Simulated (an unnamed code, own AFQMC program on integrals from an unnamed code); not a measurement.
# Si₂+ (doublet): AFQMC on the coupled-cluster ladder, 6-31G

How near does AFQMC come to the top of the ladder for Si₂+ (doublet)?

Program: unnamed code, Gaussian basis, and an in-house AFQMC program on its integrals; all values are calculated. Level of theory: 6-31G, frozen cores. These are calculated values, not measurements.

Plan: Full CI; PBE (unrestricted); CCSD(T) on UHF; Full CI in the symmetry of the determinant; r2SCAN (unrestricted); PBE0 (unrestricted); B3LYP (unrestricted); CCSDT(Q) on UHF; wB97M-V (unrestricted); B2PLYP (unrestricted); CCSDTQ on UHF; CCSD(T) on UHF; CCSD(T) on UHF; PBE (unrestricted); r2SCAN (unrestricted); PBE0 (unrestricted); B3LYP (unrestricted); wB97M-V (unrestricted); B2PLYP (unrestricted); Phaseless AFQMC, CISD trial on UHF; Phaseless AFQMC, CISD trial on UHF; Free-projection AFQMC, first-order trial on UHF; CCSD(T) on ROHF; Full CI; Full CI (quartet); CCSDT(Q) on ROHF; CCSDTQ on ROHF; Phaseless AFQMC, CISD trial on ROHF; Free-projection AFQMC, first-order trial on ROHF.

4 further runs of the same task are left out: 4 that didn't finish.

### 1 The system

The geometry is a PBE0/def2-TZVP stationary point (not a proven minimum) of the parent state, kept for this charge and spin.

2 atoms, charge 1, spin multiplicity 2.

Atoms are counted from 1 here; the program's logs count them from 0.

Bond lengths: Si1–Si2 2.286 Å.

Coordinates:

| atom | x (Å) | y (Å) | z (Å) |
| --- | --- | --- | --- |
| Si1 | 0.00000 | 0.00000 | 0.00000 |
| Si2 | 0.00000 | 0.00000 | 2.28608 |

### 2 Full CI

File in.yaml:

```yaml
crystal:
  periodic: [false, false, false]
  atoms:
    - {symbol: Si, position_ang: [0.000000, 0.000000, 0.000000]}
    - {symbol: Si, position_ang: [0.000000, 0.000000, 2.286080]}
basis:
  gaussian: {orbitals: 6-31G}
total_charge: 1
magnetization: {spin_polarized: false, initial_magnetization: 1}
correlation: {method: fci, electrons: outside_noble_gas}
```

Started as:

```sh
dft run in.yaml --threads 1 --pin off --events-out ev --progress --plain --max-ram 16896MiB --backend cuda --devices 0, --max-vram 18GiB
```

Log, shortened:

```text
Functional definition: HF
  name "HF"
  cite "Fock, Z. Phys. 61, 126 (1930) doi:10.1007/BF01340294"
  parent pbe
[...]
495 factors; integrals over basis functions are off by at most 3.9e-8 eV
[...]
mean field -15711.53201064 eV, -577.3881517322 hartree, gradient 2.7e-6 eV, S^2 0.750000; 17 other end points of the search recorded, 0 dependent functions left out
[...]
determinant -15711.53201064 eV, -577.3881517322 hartree, with singles and doubles -15713.87974683 eV, -577.4744294456 hartree
determinant -15711.11924850 eV, -577.3729830032 hartree, with singles and doubles -15714.05252818 eV, -577.4807790433 hartree
[...]
determinant -15710.28169352 eV, -577.3422034256 hartree, with singles and doubles -15713.74879611 eV, -577.4696170955 hartree
unrestricted determinant -15712.27263378 eV, -577.4153691304 hartree, S^2 1.8401
10 core orbitals not correlated: weight in the atoms' cores, before any rotation towards them, 1.000 or more for the frozen orbitals, at most 0.000 for the correlated occupied ones
reference -15711.53201064 eV, -577.3881517322 hartree; 4, 3 occupied and 12, 13 virtual orbitals, 495 factors
state -15714.26438226 eV, -577.4885645370 hartree
10 core orbitals not correlated: weight in the atoms' cores, before any rotation towards them, 1.000 or more for the frozen orbitals, at most 0.000 for the correlated occupied ones
state -15714.26483770 eV, -577.4885812740 hartree
Total energy: -15714.26483770 eV, -577.4885812740 hartree
```

Wall time 18 s (1 × NVIDIA H100 80GB HBM3 with 1 thread of AMD EPYC 7R13 (Zen 3), shared host); peak host memory 1.5 GiB.

From the report: 127,184 determinants, symmetry Ag.

### 3 PBE (unrestricted)

Changes to in.yaml since step 2:

```diff
@@ -8,3 +8,4 @@
 total_charge: 1
-magnetization: {spin_polarized: false, initial_magnetization: 1}
-correlation: {method: fci, electrons: outside_noble_gas}
+magnetization: {spin_polarized: true, initial_magnetization: 1}
+hamiltonian: {xc: {name: PBE}}
+output: {orbitals: {seedname: orbitals}}
```

Started as:

```sh
dft run in.yaml --threads 1 --pin off --events-out ev --progress --plain --max-ram 5632MiB --backend cpu
```

Log, shortened:

```text
Functional definition: PBE
  name "PBE"
  cite "Perdew, Burke & Ernzerhof, Phys. Rev. Lett. 77, 3865 (1996) doi:10.1103/PhysRevLett.77.3865"
  parent pbe
[...]
280 factors; integrals over basis functions are off by at most 1.3e-4 eV
[...]
mean field -15733.73167367 eV, -578.2039743009 hartree, gradient 4.5e-6 eV, S^2 1.756055; 20 other end points of the search recorded, 0 dependent functions left out
reference -15733.73170410 eV, -578.2039754193 hartree; 14, 13 occupied and 12, 13 virtual orbitals, 280 factors
Total energy: -15733.73170410 eV, -578.2039754193 hartree
```

It took 4.2 s on 1 thread of AMD EPYC 7R13 (Zen 3), shared host; peak memory 1.5 GiB.

From the report: ⟨S²⟩ of the determinant 1.756 (pure doublet: 0.75). The determinant is far from a pure spin state, so its energy mixes those of several spin states (harmless only where they are near-degenerate, as at dissociation).

### 4 CCSD(T) on UHF

Changes to in.yaml since step 3:

```diff
@@ -9,3 +9,2 @@
 magnetization: {spin_polarized: true, initial_magnetization: 1}
-hamiltonian: {xc: {name: PBE}}
-output: {orbitals: {seedname: orbitals}}
+correlation: {method: ccsd_t, electrons: outside_noble_gas, hamiltonian_folder: ham}
```

Started as:

```sh
dft run in.yaml --threads 1 --pin off --events-out ev --progress --plain --max-ram 16896MiB --backend cuda --devices 0, --max-vram 18GiB
```

Log, shortened:

```text
Functional definition: HF
  name "HF"
  cite "Fock, Z. Phys. 61, 126 (1930) doi:10.1007/BF01340294"
  parent pbe
[...]
280 factors; integrals over basis functions are off by at most 1.3e-4 eV
[...]
mean field -15712.27254183 eV, -577.4153657513 hartree, gradient 3.4e-6 eV, S^2 1.840119; 38 other end points of the search recorded, 0 dependent functions left out
determinant -15712.27254183 eV, -577.4153657513 hartree, with singles and doubles -15714.44777967 eV, -577.4953042675 hartree
[...]
reference -15711.98153477 eV, -577.4046714392 hartree; 4, 3 occupied and 12, 13 virtual orbitals, 280 factors
second order -1.77715350 eV of doubles, -0.00000000 eV of singles
cycle   1  -2.56817970 eV  change    3.5e-7 eV  update   1.3e-6
perturbative correction -0.19796450 eV, -0.0072750613 hartree
WARN: the results are in doubt because among natural orbitals full CI differs from the method by +0.536 eV
Total energy: -15714.74767897 eV, -577.5063253635 hartree
In doubt: among natural orbitals full CI differs from the method by +0.536 eV
```

Wall time 8.5 s (1 × NVIDIA H100 80GB HBM3 with 1 thread of AMD EPYC 7R13 (Zen 3), shared host); peak host memory 1.5 GiB.

From the report: ⟨S²⟩ of the determinant 1.787 (pure doublet: 0.75); correlation -2.7661 eV; T1 0.020; largest double amplitude 0.28. The determinant is far from a pure spin state, so its energy mixes those of several spin states (harmless only where they are near-degenerate, as at dissociation). Mind the lines of doubt at the end of the log.

This run also writes the integrals to the folder ham.

### 5 Full CI in the symmetry of the determinant

File in.yaml:

```yaml
crystal:
  periodic: [false, false, false]
  atoms:
    - {symbol: Si, position_ang: [0.000000, 0.000000, 0.000000]}
    - {symbol: Si, position_ang: [0.000000, 0.000000, 2.286080]}
basis:
  gaussian: {orbitals: 6-31G, occupation: {up: {"Ag": 5, "B1u": 4, "B2g": 1, "B2u": 2, "B3g": 1, "B3u": 1}, down: {"Ag": 4, "B1u": 4, "B2g": 1, "B2u": 1, "B3g": 1, "B3u": 2}}}
total_charge: 1
magnetization: {spin_polarized: false, initial_magnetization: 1}
correlation: {method: fci, electrons: outside_noble_gas}
```

The command is unchanged.

Log:

```text
Functional definition: HF
  name "HF"
  cite "Fock, Z. Phys. 61, 126 (1930) doi:10.1007/BF01340294"
  parent pbe
  exchange = exact_x
  correlation = 0
495 factors; integrals over basis functions are off by at most 3.9e-8 eV
Error: restricted open-shell determinants cannot hold 1 alpha and 2 beta electrons in irrep 1 (counted from 0)
```

Run time: 1.2 s. Hardware: 1 × NVIDIA H100 80GB HBM3 with 1 thread of AMD EPYC 7R13 (Zen 3), shared host; peak host memory 1.5 GiB.

The run was refused; it gives no energy for the table.

### 6 r2SCAN (unrestricted)

File in.yaml:

```yaml
crystal:
  periodic: [false, false, false]
  atoms:
    - {symbol: Si, position_ang: [0.000000, 0.000000, 0.000000]}
    - {symbol: Si, position_ang: [0.000000, 0.000000, 2.286080]}
basis:
  gaussian: {orbitals: 6-31G}
total_charge: 1
magnetization: {spin_polarized: true, initial_magnetization: 1}
hamiltonian: {xc: {name: r2SCAN}}
```

Started as:

```sh
dft run in.yaml --threads 1 --pin off --events-out ev --progress --plain --max-ram 5632MiB --backend cpu
```

Log, shortened:

```text
Functional definition: r2SCAN
  name "r2SCAN"
  cite "Furness, Kaplan, Ning, Perdew & Sun, J. Phys. Chem. Lett. 11, 8208 (2020) doi:10.1021/acs.jpclett.0c02405"
  cite "Furness, Kaplan, Ning, Perdew & Sun, J. Phys. Chem. Lett. 11, 9248 (2020) doi:10.1021/acs.jpclett.0c03077"
  parent r2scan
[...]
280 factors; integrals over basis functions are off by at most 1.3e-4 eV
[...]
mean field -15740.00728825 eV, -578.4345988830 hartree, gradient 7.7e-6 eV, S^2 1.784063; 19 other end points of the search recorded, 0 dependent functions left out
reference -15740.00729932 eV, -578.4345992899 hartree; 14, 13 occupied and 12, 13 virtual orbitals, 280 factors
Total energy: -15740.00729932 eV, -578.4345992899 hartree
```

It took 10 s on 1 thread of AMD EPYC 7R13 (Zen 3), shared host; peak memory 1.5 GiB.

From the report: ⟨S²⟩ of the determinant 1.784 (pure doublet: 0.75). The determinant is far from a pure spin state, so its energy mixes those of several spin states (harmless only where they are near-degenerate, as at dissociation).

### 7 PBE0 (unrestricted)

Changes to in.yaml since step 6:

```diff
@@ -9,2 +9,3 @@
 magnetization: {spin_polarized: true, initial_magnetization: 1}
-hamiltonian: {xc: {name: r2SCAN}}
+hamiltonian: {xc: {name: PBE0}}
+output: {orbitals: {seedname: orbitals}}
```

The command is unchanged.

Log, shortened:

```text
Functional definition: PBE0
  name "PBE0"
  cite "Adamo & Barone, J. Chem. Phys. 110, 6158 (1999) doi:10.1063/1.478522"
  cite "Perdew, Burke & Ernzerhof, Phys. Rev. Lett. 77, 3865 (1996) doi:10.1103/PhysRevLett.77.3865"
  parent pbe
[...]
280 factors; integrals over basis functions are off by at most 1.3e-4 eV
[...]
mean field -15734.92055509 eV, -578.2476648875 hartree, gradient 7.7e-6 eV, S^2 1.758142; 14 other end points of the search recorded, 0 dependent functions left out
reference -15734.92057794 eV, -578.2476657269 hartree; 14, 13 occupied and 12, 13 virtual orbitals, 280 factors
Total energy: -15734.92057794 eV, -578.2476657269 hartree
```

It took 2.6 s on 1 thread of AMD EPYC 7R13 (Zen 3), shared host; peak memory 1.5 GiB.

From the report: ⟨S²⟩ of the determinant 1.758 (pure doublet: 0.75). The determinant is far from a pure spin state, so its energy mixes those of several spin states (harmless only where they are near-degenerate, as at dissociation).

### 8 B3LYP (unrestricted)

Changes to in.yaml since step 7:

```diff
@@ -9,3 +9,2 @@
 magnetization: {spin_polarized: true, initial_magnetization: 1}
-hamiltonian: {xc: {name: PBE0}}
-output: {orbitals: {seedname: orbitals}}
+hamiltonian: {xc: {name: B3LYP}}
```

Launched as before.

Log, shortened:

```text
Functional definition: B3LYP
  name "B3LYP"
  cite "Stephens, Devlin, Chabalowski & Frisch, J. Phys. Chem. 98, 11623 (1994) doi:10.1021/j100096a001"
  cite "Becke, Phys. Rev. A 38, 3098 (1988) doi:10.1103/PhysRevA.38.3098"
  cite "Lee, Yang & Parr, Phys. Rev. B 37, 785 (1988) doi:10.1103/PhysRevB.37.785"
  cite "Vosko, Wilk & Nusair, Can. J. Phys. 58, 1200 (1980) doi:10.1139/p80-159"
[...]
280 factors; integrals over basis functions are off by at most 1.3e-4 eV
[...]
mean field -15742.64530302 eV, -578.5315441379 hartree, gradient 2.0e-6 eV, S^2 1.738470; 15 other end points of the search recorded, 0 dependent functions left out
reference -15742.64548800 eV, -578.5315509358 hartree; 14, 13 occupied and 12, 13 virtual orbitals, 280 factors
Total energy: -15742.64548800 eV, -578.5315509358 hartree
```

It took 3.3 s on 1 thread of AMD EPYC 7R13 (Zen 3), shared host; peak memory 1.5 GiB.

From the report: ⟨S²⟩ of the determinant 1.738 (pure doublet: 0.75). The determinant is far from a pure spin state, so its energy mixes those of several spin states (harmless only where they are near-degenerate, as at dissociation).

### 9 CCSDT(Q) on UHF

Changes to in.yaml since step 8:

```diff
@@ -9,2 +9,2 @@
 magnetization: {spin_polarized: true, initial_magnetization: 1}
-hamiltonian: {xc: {name: B3LYP}}
+correlation: {method: ccsdt_q, electrons: outside_noble_gas}
```

Started as:

```sh
dft run in.yaml --threads 1 --pin off --events-out ev --progress --plain --max-ram 16896MiB --backend cuda --devices 0, --max-vram 18GiB
```

Log, shortened:

```text
Functional definition: HF
  name "HF"
  cite "Fock, Z. Phys. 61, 126 (1930) doi:10.1007/BF01340294"
  parent pbe
[...]
495 factors; integrals over basis functions are off by at most 3.9e-8 eV
[...]
mean field -15712.27263378 eV, -577.4153691304 hartree, gradient 5.2e-6 eV, S^2 1.840136; 38 other end points of the search recorded, 0 dependent functions left out
determinant -15712.27263378 eV, -577.4153691304 hartree, with singles and doubles -15714.44788996 eV, -577.4953083206 hartree
[...]
second order -1.77717164 eV of doubles, -0.00000000 eV of singles
cycle   1  -2.18906269 eV  change   -4.1e-1 eV  update   9.0e-2
[...]
perturbative correction -0.04906679 eV, -0.0018031714 hartree
the amplitudes ended above the screening CCSD energy; trying again from the screening CCSD amplitudes
[...]
cycle   6  -3.08841539 eV  change    1.7e-7 eV  update   2.4e-7
WARN: the amplitudes ended 0.325 eV above the screening CCSD of this reference; a lower solution may exist
WARN: these amplitudes may be one of several solutions (largest doubles amplitude 1.00, level shift 0.00 eV)
Total energy: -15714.27393320 eV, -577.4889155277 hartree
```

Wall time 11 s (1 × NVIDIA H100 80GB HBM3 with 1 thread of AMD EPYC 7R13 (Zen 3), shared host); peak host memory 1.5 GiB.

From the report: ⟨S²⟩ of the determinant 1.787 (pure doublet: 0.75); correlation -2.2923 eV; T1 0.019; largest double amplitude 1.00. The determinant is far from a pure spin state, so its energy mixes those of several spin states (harmless only where they are near-degenerate, as at dissociation). The report flags that the cluster equations may have other roots.

### 10 wB97M-V (unrestricted)

Changes to in.yaml since step 9:

```diff
@@ -9,2 +9,3 @@
 magnetization: {spin_polarized: true, initial_magnetization: 1}
-correlation: {method: ccsdt_q, electrons: outside_noble_gas}
+hamiltonian: {xc: {name: wB97M-V}}
+output: {orbitals: {seedname: orbitals}}
```

Started as:

```sh
dft run in.yaml --threads 1 --pin off --events-out ev --progress --plain --max-ram 5632MiB --backend cpu
```

Log, shortened:

```text
Functional definition: wB97M-V
  name "wB97M-V"
  cite "Mardirossian & Head-Gordon, J. Chem. Phys. 144, 214110 (2016) doi:10.1063/1.4952647"
  cite "Becke, J. Chem. Phys. 107, 8554 (1997) doi:10.1063/1.475007"
  cite "Vydrov & Van Voorhis, J. Chem. Phys. 133, 244103 (2010) doi:10.1063/1.3521275"
  # Of w^i u^j: cxij and so on, Table III.
[...]
  gx(w, u) = 1 - cx + cx01*u + cx10*w
[...]
280 factors; integrals over basis functions are off by at most 1.3e-4 eV
128 factors; integrals over basis functions are off by at most 2.7e-6 eV
[...]
mean field -15740.55046841 eV, -578.4545603858 hartree, gradient 1.6e-6 eV, S^2 1.658135; 11 other end points of the search recorded, 0 dependent functions left out
reference -15740.55049964 eV, -578.4545615336 hartree; 14, 13 occupied and 12, 13 virtual orbitals, 280 factors
Total energy: -15740.55049964 eV, -578.4545615336 hartree
```

Wall time 8 s (1 thread of AMD EPYC 7R13 (Zen 3), shared host); peak memory 1.5 GiB.

From the report: ⟨S²⟩ of the determinant 1.658 (pure doublet: 0.75). The determinant is far from a pure spin state, so its energy mixes those of several spin states (harmless only where they are near-degenerate, as at dissociation).

### 11 B2PLYP (unrestricted)

Changes to in.yaml since step 10:

```diff
@@ -9,3 +9,3 @@
 magnetization: {spin_polarized: true, initial_magnetization: 1}
-hamiltonian: {xc: {name: wB97M-V}}
-output: {orbitals: {seedname: orbitals}}
+hamiltonian: {xc: {name: B2PLYP}}
+correlation: {electrons: outside_noble_gas}
```

Launched as before.

Log, shortened:

```text
Functional definition: B2PLYP
  name "B2PLYP"
  cite "Grimme, J. Chem. Phys. 124, 034108 (2006) doi:10.1063/1.2148954"
  cite "Becke, Phys. Rev. A 38, 3098 (1988) doi:10.1103/PhysRevA.38.3098"
  cite "Lee, Yang & Parr, Phys. Rev. B 37, 785 (1988) doi:10.1103/PhysRevB.37.785"
[...]
280 factors; integrals over basis functions are off by at most 1.3e-4 eV
[...]
mean field -15733.76717690 eV, -578.2052790206 hartree, gradient 1.5e-6 eV, S^2 1.752925; 11 other end points of the search recorded, 0 dependent functions left out
10 core orbitals not correlated: weight in the atoms' cores, before any rotation towards them, 1.000 or more for the frozen orbitals, at most 0.000 for the correlated occupied ones
reference -15733.76729251 eV, -578.2052832692 hartree; 4, 3 occupied and 12, 13 virtual orbitals, 280 factors
second order -2.08285748 eV of doubles, -0.00000000 eV of singles
Total energy: -15734.32966403 eV, -578.2259500413 hartree
```

Run time: 2.4 s. Hardware: 1 thread of AMD EPYC 7R13 (Zen 3), shared host; peak memory 1.5 GiB.

From the report: ⟨S²⟩ of the determinant 1.753 (pure doublet: 0.75). The determinant is far from a pure spin state, so its energy mixes those of several spin states (harmless only where they are near-degenerate, as at dissociation).

(Continued in part 2 of 4.)
